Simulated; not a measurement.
# BSiH (singlet): correlated methods under varied settings at distance Si1–B2 = 1.821 Å, part 2 of 2

Gaussian basis; the settings change from run to run. The steps go on from the part before.

## (7) CCSDT(Q) on UHF/cc-pVDZ

in.yaml reads:

```yaml
crystal:
  periodic: [false, false, false]
  atoms:
    - {symbol: Si, position_ang: [0.000000, 0.000000, 0.101712]}
    - {symbol: B, position_ang: [0.000000, 0.000000, -1.719288]}
    - {symbol: H, position_ang: [0.000000, 0.000000, 1.617577]}
basis:
  gaussian: {orbitals: cc-pVDZ}
magnetization: {spin_polarized: true, initial_magnetization: 0}
hamiltonian: {pseudopotentials: {relativity: none}}
correlation: {method: ccsdt_q, electrons: outside_noble_gas}
accuracy: high
```

Started as:

```bash
$ dft run in.yaml --threads 1 --pin off --events-out ev --progress --plain --max-ram 2393MiB
```

What it wrote:

```text
Functional definition: HF
  name "HF"
  cite "Fock, Z. Phys. 61, 126 (1930) doi:10.1007/BF01340294"
  parent pbe
  exchange = exact_x
  correlation = 0
723 factors; integrals over basis functions are off by at most 3.8e-9 eV
mean field evaluation 1: about -8541.8466 eV, gradient 6.1e0 eV
mean field evaluation 2: about -8541.8674 eV, gradient 6.2e0 eV
mean field evaluation 4: about -8542.3759 eV, gradient 1.1e0 eV
mean field evaluation 8: about -8542.4126 eV, gradient 2.3e-1 eV
mean field evaluation 16: about -8542.4155 eV, gradient 8.9e-9 eV
mean field evaluation 32: about -8543.5637 eV, gradient 4.7e-2 eV
mean field evaluation 64: about -8543.5607 eV, gradient 3.8e-1 eV
mean field evaluation 96: about -8543.9423 eV, gradient 1.0e-8 eV
mean field evaluation 128: about -8543.9422 eV, gradient 7.5e-2 eV
mean field evaluation 160: about -8543.4350 eV, gradient 1.7e-7 eV
mean field evaluation 192: about -8543.5665 eV, gradient 2.0e-2 eV
mean field evaluation 224: about -8543.4349 eV, gradient 3.5e-2 eV
mean field evaluation 256: about -8539.3577 eV, gradient 1.4e1 eV
mean field evaluation 288: about -8543.8929 eV, gradient 5.7e-1 eV
mean field evaluation 320: about -8543.5664 eV, gradient 5.1e-2 eV
mean field evaluation 352: about -8543.9423 eV, gradient 7.2e-4 eV
mean field evaluation 384: about -8542.4212 eV, gradient 3.3e-3 eV
mean field evaluation 416: about -8543.2854 eV, gradient 8.6e-1 eV
mean field evaluation 448: about -8543.5667 eV, gradient 1.4e-2 eV
mean field evaluation 480: about -8543.2351 eV, gradient 6.0e-1 eV
mean field evaluation 512: about -8543.5661 eV, gradient 4.6e-2 eV
mean field evaluation 544: about -8542.4143 eV, gradient 1.1e-1 eV
mean field evaluation 576: about -8542.4155 eV, gradient 3.0e-3 eV
mean field evaluation 608: about -8543.6944 eV, gradient 1.5e0 eV
mean field evaluation 640: about -8543.2698 eV, gradient 7.2e-1 eV
mean field evaluation 672: about -8543.3529 eV, gradient 6.6e-1 eV
mean field evaluation 704: about -8543.5490 eV, gradient 2.4e0 eV
mean field evaluation 736: about -8543.3087 eV, gradient 6.2e-1 eV
mean field evaluation 768: about -8541.4993 eV, gradient 5.4e0 eV
mean field evaluation 800: about -8541.4444 eV, gradient 7.8e-3 eV
mean field evaluation 832: about -8539.6497 eV, gradient 7.5e0 eV
mean field evaluation 864: about -8541.1467 eV, gradient 2.5e-3 eV
mean field evaluation 896: about -8539.3144 eV, gradient 8.5e0 eV
mean field evaluation 928: about -8542.3055 eV, gradient 2.1e0 eV
mean field evaluation 960: about -8541.1466 eV, gradient 5.5e-2 eV
mean field evaluation 992: about -8540.3704 eV, gradient 6.6e-3 eV
mean field evaluation 1024: about -8542.3851 eV, gradient 1.7e-1 eV
mean field evaluation 1056: about -8543.4350 eV, gradient 7.0e-4 eV
mean field evaluation 1088: about -8543.2944 eV, gradient 6.8e-1 eV
mean field evaluation 1120: about -8543.5671 eV, gradient 1.3e0 eV
mean field evaluation 1152: about -8543.4995 eV, gradient 1.1e0 eV
mean field evaluation 1184: about -8543.6399 eV, gradient 1.5e0 eV
mean field evaluation 1216: about -8543.5004 eV, gradient 1.1e0 eV
mean field evaluation 1248: about -8543.4697 eV, gradient 9.5e-1 eV
mean field evaluation 1280: about -8538.2760 eV, gradient 1.2e1 eV
mean field evaluation 1312: about -8541.4444 eV, gradient 9.1e-4 eV
mean field -8543.94231444 eV, -313.9840887637 hartree, gradient 4.8e-8 eV, S^2 1.545603; 24 other end points of the search recorded, 0 dependent functions left out
determinant -8543.94231444 eV, -313.9840887637 hartree, with singles and doubles -8548.17058132 eV, -314.1394747054 hartree
determinant -8543.56673905 eV, -313.9702866226 hartree, with singles and doubles -8548.14178597 eV, -314.1384164958 hartree
determinant -8543.50849898 eV, -313.9681463396 hartree, with singles and doubles -8548.16141249 eV, -314.1391377572 hartree
determinant -8543.43498114 eV, -313.9654446087 hartree, with singles and doubles -8548.15296678 eV, -314.1388273830 hartree
determinant -8543.27006937 eV, -313.9593842127 hartree, with singles and doubles -8548.01767981 eV, -314.1338556784 hartree
determinant -8542.42117992 eV, -313.9281881009 hartree, with singles and doubles -8547.56111989 eV, -314.1170774110 hartree
determinant -8542.41549522 eV, -313.9279791920 hartree, with singles and doubles -8547.56840135 eV, -314.1173449995 hartree
determinant -8541.44443603 eV, -313.8922934253 hartree, with singles and doubles -8546.37869729 eV, -314.0736241819 hartree
determinant -8541.14673284 eV, -313.8813530345 hartree, with singles and doubles -8545.41395899 eV, -314.0381707032 hartree
determinant -8540.61094187 eV, -313.8616630798 hartree, with singles and doubles -8546.53503768 eV, -314.0793695851 hartree
determinant -8543.94231444 eV, -313.9840887637 hartree, with singles and doubles -8548.18884582 eV, -314.1401459132 hartree
determinant -8543.56673905 eV, -313.9702866226 hartree, with singles and doubles -8548.15719466 eV, -314.1389827547 hartree
determinant -8543.50849898 eV, -313.9681463396 hartree, with singles and doubles -8548.18385611 eV, -314.1399625448 hartree
determinant -8543.43498114 eV, -313.9654446087 hartree, with singles and doubles -8548.16615031 eV, -314.1393118689 hartree
determinant -8543.27006937 eV, -313.9593842127 hartree, with singles and doubles -8548.04331019 eV, -314.1347975778 hartree
6 core orbitals not correlated: weight in the atoms' cores, before any rotation towards them, 1.000 or more for the frozen orbitals, at most 0.000 for the correlated occupied ones
reference -8543.94231444 eV, -313.9840887637 hartree; 4, 4 occupied and 27, 27 virtual orbitals, 723 factors
second order -3.06680896 eV of doubles, -0.00000000 eV of singles
cycle   1  -3.61103517 eV  change   -5.4e-1 eV  update   9.8e-2
cycle   2  -4.08625797 eV  change   -4.8e-1 eV  update   6.3e-2
cycle   3  -4.30885647 eV  change   -2.2e-1 eV  update   4.9e-2
cycle   4  -4.46100223 eV  change   -1.5e-1 eV  update   3.6e-2
cycle   5  -4.53185899 eV  change   -7.1e-2 eV  update   2.0e-2
cycle   6  -4.56524224 eV  change   -3.3e-2 eV  update   1.5e-2
cycle   7  -4.58034444 eV  change   -1.5e-2 eV  update   1.1e-2
cycle   8  -4.61064945 eV  change   -3.0e-2 eV  update   9.7e-3
cycle   9  -4.62881025 eV  change   -1.8e-2 eV  update   8.3e-3
cycle  10  -4.63815485 eV  change   -9.3e-3 eV  update   7.2e-3
cycle  11  -4.64868972 eV  change   -1.1e-2 eV  update   6.4e-3
cycle  12  -4.66996846 eV  change   -2.1e-2 eV  update   5.9e-3
cycle  13  -4.69537699 eV  change   -2.5e-2 eV  update   4.6e-3
cycle  14  -4.70431453 eV  change   -8.9e-3 eV  update   2.9e-3
cycle  15  -4.70309483 eV  change    1.2e-3 eV  update   1.6e-3
cycle  16  -4.70451126 eV  change   -1.4e-3 eV  update   8.4e-4
cycle  17  -4.70409974 eV  change    4.1e-4 eV  update   5.2e-4
cycle  18  -4.70467089 eV  change   -5.7e-4 eV  update   3.4e-4
cycle  19  -4.70490128 eV  change   -2.3e-4 eV  update   2.0e-4
cycle  20  -4.70482061 eV  change    8.1e-5 eV  update   1.2e-4
cycle  21  -4.70479800 eV  change    2.3e-5 eV  update   7.8e-5
cycle  22  -4.70470149 eV  change    9.7e-5 eV  update   5.1e-5
cycle  23  -4.70463028 eV  change    7.1e-5 eV  update   3.2e-5
cycle  24  -4.70459766 eV  change    3.3e-5 eV  update   2.1e-5
cycle  25  -4.70458375 eV  change    1.4e-5 eV  update   1.5e-5
cycle  26  -4.70457408 eV  change    9.7e-6 eV  update   1.1e-5
cycle  27  -4.70456463 eV  change    9.4e-6 eV  update   6.6e-6
cycle  28  -4.70456116 eV  change    3.5e-6 eV  update   4.6e-6
cycle  29  -4.70455752 eV  change    3.6e-6 eV  update   3.9e-6
cycle  30  -4.70455586 eV  change    1.7e-6 eV  update   2.9e-6
cycle  31  -4.70455656 eV  change   -7.0e-7 eV  update   1.9e-6
cycle  32  -4.70455682 eV  change   -2.7e-7 eV  update   1.4e-6
cycle  33  -4.70455684 eV  change   -1.5e-8 eV  update   9.1e-7
cycle  34  -4.70455638 eV  change    4.6e-7 eV  update   6.3e-7
cycle  35  -4.70455613 eV  change    2.5e-7 eV  update   4.2e-7
cycle  36  -4.70455604 eV  change    8.5e-8 eV  update   2.9e-7
cycle  37  -4.70455599 eV  change    5.7e-8 eV  update   2.7e-7
cycle  38  -4.70455592 eV  change    6.5e-8 eV  update   2.7e-7
cycle  39  -4.70455569 eV  change    2.3e-7 eV  update   2.4e-7
cycle  40  -4.70455527 eV  change    4.2e-7 eV  update   2.0e-7
cycle  41  -4.70455496 eV  change    3.2e-7 eV  update   1.7e-7
cycle  42  -4.70455449 eV  change    4.6e-7 eV  update   1.4e-7
cycle  43  -4.70455403 eV  change    4.6e-7 eV  update   1.1e-7
cycle  44  -4.70455374 eV  change    2.9e-7 eV  update   7.6e-8
cycle  45  -4.70455351 eV  change    2.2e-7 eV  update   5.3e-8
cycle  46  -4.70455345 eV  change    6.3e-8 eV  update   3.9e-8
cycle  47  -4.70455341 eV  change    4.0e-8 eV  update   2.6e-8
cycle  48  -4.70455338 eV  change    3.5e-8 eV  update   1.4e-8
cycle  49  -4.70455335 eV  change    2.4e-8 eV  update   7.6e-9
cycle  50  -4.70455334 eV  change    9.8e-9 eV  update   4.8e-9
cycle  51  -4.70455334 eV  change   7.8e-10 eV  update   3.5e-9
cycle  52  -4.70455335 eV  change   -4.9e-9 eV  update   2.4e-9
cycle  53  -4.70455335 eV  change   -3.8e-9 eV  update   1.5e-9
cycle  54  -4.70455335 eV  change   -2.9e-9 eV  update   1.0e-9
cycle  55  -4.70455336 eV  change   -2.4e-9 eV  update  6.6e-10
cycle  56  -4.70455336 eV  change   -1.0e-9 eV  update  3.8e-10
cycle  57  -4.70455336 eV  change  -5.3e-10 eV  update  2.4e-10
cycle  58  -4.70455336 eV  change  -2.8e-10 eV  update  1.3e-10
perturbative correction -0.07985505 eV, -0.0029346189 hartree
WARN: the results are in doubt because among natural orbitals full CI differs from the method by +0.607 eV
Total energy: -8548.72672285 eV, -314.1599125297 hartree
In doubt: among natural orbitals full CI differs from the method by +0.607 eV
```

It took 25 s on 1 thread of Arm Neoverse V1, shared host.

From the report: ⟨S²⟩ of the determinant 1.546 (pure singlet: 0.00); correlation -4.7844 eV; T1 0.105; largest double amplitude 0.44. The determinant is far from a pure spin state, so its energy mixes those of several spin states (harmless only where they are near-degenerate, as at dissociation). The program marks this result as in doubt; its last lines say why.

## (8) The runs in one table

 † marks a result that the program doubts.

| level | correlated | functions | energy (eV) | time |
| --- | --- | --- | --- | --- |
| CASSCF(4,5)/cc-pVDZ (relativity set) |  | 37 | -8559.0691 | 3.1 s |
| MP2 on RHF/def2-SVPD | valence | 52 | -8543.3634 | 1.3 s |
| HF/aug-cc-pVDZ |  | 59 | -8542.4796 | 0.9 s |
| MRCISD+Q(relaxed)(6,4)/cc-pVDZ † | outside noble gas | 37 | -8548.1082 | 2.2 s |
| CCSDT(Q)/B on RHF/def2-SVP (relativity set) † | outside noble gas | 37 | -8559.7095 | 24 s |
| CCSDT(Q) on UHF/cc-pVDZ † | outside noble gas | 37 | -8548.7267 | 25 s |

## (9) Outcome

This closing draws on all 2 parts.

| quantity | value |
| --- | --- |
| runs | 6 |
| quickest | HF/aug-cc-pVDZ, 0.9 s |
| slowest | CCSDT(Q) on UHF/cc-pVDZ †, 25 s |

What this shows: Total energies in different bases, with other cores or another treatment of relativity can't be set against each other. CCSDT(Q) on UHF/cc-pVDZ † took 27 times as long as HF/aug-cc-pVDZ; the jobs differ in more than the method.
